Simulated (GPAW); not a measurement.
# SiH3Cl (chlorosilane): PBE/dzp (scalar-relativistic datasets)

Aim: the charge distribution of SiH3Cl (chlorosilane). The job is set up through an ASE script.

Program for the calculation: GPAW 26.7.0.

1 further run of the same task is left out (set aside as unsound or not needed).

**What was measured.**

From NIST CCCBDB, for the gas: dipole moment 1.31 D.

How close the calculation comes is told below.

## Step 1: Starting point

SiH3Cl: 5 atoms, total charge 0, spin state singlet. SMILES: `[SiH3]Cl`. The coordinates come from a PBE0-D4/def2-TZVP relaxation.

Bond lengths: Si1–Cl2 2.054 Å, Si1–H3 1.481 Å, Si1–H4 1.481 Å, Si1–H5 1.481 Å. Angles: Cl2–Si1–H3 108.5°, Cl2–Si1–H4 108.5°, Cl2–Si1–H5 108.5°, H3–Si1–H4 110.4°, H3–Si1–H5 110.4°, H4–Si1–H5 110.4°.

## Step 2: The charge distribution at PBE/dzp (scalar-relativistic datasets)

The input, ClH3Si.xyz:

```xyz
5

Si    -0.112000     0.018600    -0.030900
Cl     1.838300    -0.513500     0.329900
H     -0.950900    -0.488300     1.079100
H     -0.534700    -0.585700    -1.314900
H     -0.190800     1.495400    -0.104700
```

The input, calc.py:

```python
import numpy as np
from ase.io import read
from ase.units import Debye
from gpaw import GPAW

atoms = read('ClH3Si.xyz')
atoms.center(vacuum=4.5)

calc = GPAW(mode='lcao', xc='PBE', h=0.18, basis='dzp', maxiter=150, txt='-')
atoms.calc = calc

energy = atoms.get_potential_energy()
print(f'Energy: {energy:.5f} eV')
forces = atoms.get_forces()
print('Forces (eV/Ang)')
for symbol, f in zip(atoms.symbols, forces):
    print(f'{symbol:2} {f[0]:9.4f} {f[1]:9.4f} {f[2]:9.4f}')
dipole = atoms.get_dipole_moment() / Debye
print(f'Dipole = {np.linalg.norm(dipole):.3f} D')
homo, lumo = calc.get_homo_lumo()
print(f'HOMO                    {homo:.3f} eV')
print(f'LUMO: {lumo:.3f} eV')
print(f'Gap: {lumo - homo:.3f} eV')
```

The run is started by

```bash
python3 calc.py
```

Log:

```text
[...]
Number of symmetries: 1
[...]
  Number of IBZ points: 1
[...]
basis functions: 41
Spin-components: 1 (collinear spins)
Bands:           11
[...]
  Valence electrons: 14.0
[...]
  Grid points: [64 60 64]
  Charge: 0.0  # |e|
[...]
    cutoffs:
[...]
occupation numbers:
  # Zero width
[...]
xc functional:
  name: PBE with 2 nearest neighbor stencil
[...]
|iter     |     time |      energy | eigst |  dens |
[...]
|iter:   1| 00:00:06 |  -18.536092 |      c|       |
[...]
|iter:   8| 00:00:13 |  -17.858619c|      c| -4.26c|
Converged in 8 steps
[...]
Energy contributions relative to reference atoms: (reference = -20478.764133)
Energy contributions:
  Kinetic:          21.149284
  Coulomb:         -21.679079
  Zero:             -0.001469
  External:          0.000000
  Xc:              -17.327355
  Entropy:           0.000000
  Spinorbit:         0.000000
  ----------------------------
  Free energy:     -17.858619
  Extrapolated:    -17.858619
dipole moment: (-0.208401, 0.056973, -0.038586)  # |e|*Ang
Fermi level: -3.923
Eigenvalues  # (at kpt = [0.000, 0.000, 0.000])
| band index |      eig [eV] | occ [0-2] |
|------------|---------------|-----------|
|          0 |       -20.453 |     2.000 |
|          1 |       -13.507 |     2.000 |
|          2 |        -9.443 |     2.000 |
|          3 |        -9.182 |     2.000 |
|          4 |        -9.182 |     2.000 |
|          5 |        -7.313 |     2.000 |
|          6 |        -7.313 |     2.000 |
|          7 |        -0.533 |     0.000 |
|          8 |         1.060 |     0.000 |
|          9 |         1.060 |     0.000 |
|         10 |         1.188 |     0.000 |
Gap: 6.779 eV
Transition (v -> c):
[...]
Forces (eV/Ang)
Si   -0.0312    0.0104   -0.0045
Cl    0.5798   -0.1465    0.1046
H    -0.2814   -0.1097    0.2681
H    -0.1720   -0.1393   -0.3296
H    -0.0761    0.3932   -0.0261
Dipole = 1.054 D
HOMO                    -7.313 eV
LUMO: -0.533 eV
Gap: 6.779 eV
```

Run time: 14 s. Hardware: 1 thread of Intel Xeon Platinum 8259CL at 2.50GHz (Skylake/Cascade Lake), shared host; peak memory 0.6 GiB.

## Step 3: Summary of results

At PBE/dzp (scalar-relativistic datasets):

```
                                              quantity        value
energy as printed (from the program's reference atoms)  -17.8586 eV
                                         dipole moment       1.05 D
                                           HOMO energy     -7.31 eV
                                           LUMO energy     -0.53 eV
                                         HOMO–LUMO gap      6.78 eV
                              largest force on an atom   0.607 eV/Å
```

In words: The largest force is 0.61 eV/Å: the shape isn't a stationary point for this species at this level. The measured dipole moment is 1.31 D (NIST CCCBDB); the computed value is 0.26 D (20 %) too low.
